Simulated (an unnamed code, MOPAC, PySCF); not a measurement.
System: C₄H₆ (charge 0, singlet). SMILES: C1[C@H]2C[C@@H]12
Structure (B3LYP-D3(BJ)/def2-TZVP (unnamed code) minimum search):
```
C
H 1 1.0762
C 1 1.4850 2 129.32
H 3 1.0762 1 129.32 2 0.00
C 1 1.4947 2 129.86 3 -81.22
H 5 1.0847 1 116.94 2 11.34
H 5 1.0895 6 114.30 1 146.14
C 1 1.4947 2 129.86 3 81.22
H 8 1.0847 1 116.94 2 -11.34
H 8 1.0895 9 114.30 3 146.14
```
Charge 0, spin multiplicity 1.

PM7 beside other levels, property by property. Set-up: frozen cores in correlated levels; no spin-orbit coupling; six Cartesian d functions in 6-31G* and its kin unless marked 5d; dispersion terms only where a functional's name holds one; PM7 with its own dispersion and hydrogen-bond terms; open shells spin-unrestricted; non-relativistic. Basis-set limits of correlation are two-point, X^-3; Hartree-Fock from the larger set. The bracket is a focal-point correction in the basis named. Ab initio and DFT rows: single points at B3LYP-D3(BJ) geometries (unnamed code), with unscaled harmonic terms from B3LYP/6-31G* at its own minima, enthalpies of formation by atomisation with measured atoms. Semi-empirical rows: MOPAC heats of formation at their own minima for 298 K.

Measured values: G2/97 table in ASE (Curtiss et al.); they hold spin-orbit and core effects, anharmonicity. For C1[C@H]2C[C@@H]12 (enthalpy of formation at 298 K) the tabulated value and RI-MP2/CBS(cc-pVTZ,cc-pVQZ)+[CCSD(T)-MP2]/cc-pVTZ (unnamed code) part by 4.5 kcal/mol: another conformer or state, missing terms or a fault of the table's entry are possible. Coupled cluster (unnamed code) is a level with limits of its own, used here on species with T1 under 0.025 (0.045 for open shells) and stable references: RI-MP2/CBS(cc-pVTZ,cc-pVQZ)+[CCSD(T)-MP2]/cc-pVTZ.

```json
[
 {"property": "C-H bond dissociation enthalpy at 298 K, to C1[C@]2C[C@H]12 + H atom (kcal/mol)", "PM7 (MOPAC)": "115.8", "BP86/def2-SVP (PySCF)": "110.6", "M06-2X/6-31G* (5d) (PySCF)": "113.0", "M06-2X/def2-TZVPD (PySCF)": "112.4", "to compare with": "113.9 coupled cluster"},
 {"property": "enthalpy of formation at 298 K (kcal/mol)", "PM7 (MOPAC)": "65.5", "BP86/def2-SVP (PySCF)": "15.7", "M06-2X/6-31G* (5d) (PySCF)": "45.4", "M06-2X/def2-TZVPD (PySCF)": "49.4", "to compare with": "51.9 measured"},
 {"property": "C-H bond dissociation enthalpy at 298 K, to [CH]1[C@@H]2C[C@H]12 + H atom (kcal/mol)", "PM7 (MOPAC)": "89.5", "BP86/def2-SVP (PySCF)": "99.3", "M06-2X/6-31G* (5d) (PySCF)": "102.3", "M06-2X/def2-TZVPD (PySCF)": "101.0", "to compare with": "101.2 coupled cluster"}
]
```

As the rows show:
- C-H bond dissociation enthalpy at 298 K, to C1[C@]2C[C@H]12 + H atom: PM7 lies 1.9 kcal/mol above coupled cluster.
- enthalpy of formation at 298 K: PM7 lies 13.6 kcal/mol above the measured value.
- C-H bond dissociation enthalpy at 298 K, to [CH]1[C@@H]2C[C@H]12 + H atom: PM7 lies 11.7 kcal/mol below coupled cluster.

The properties are those with a value to compare with, at most eight drawn at random. No case is left out for the size of its miss. Left out are saddle points of the reference geometry, anions that the best level run finds unbound, excited spin states, species near biochemistry, cases with under five habitual levels, runs that failed or whose electronic state is in doubt, and table entries that another table contradicts.
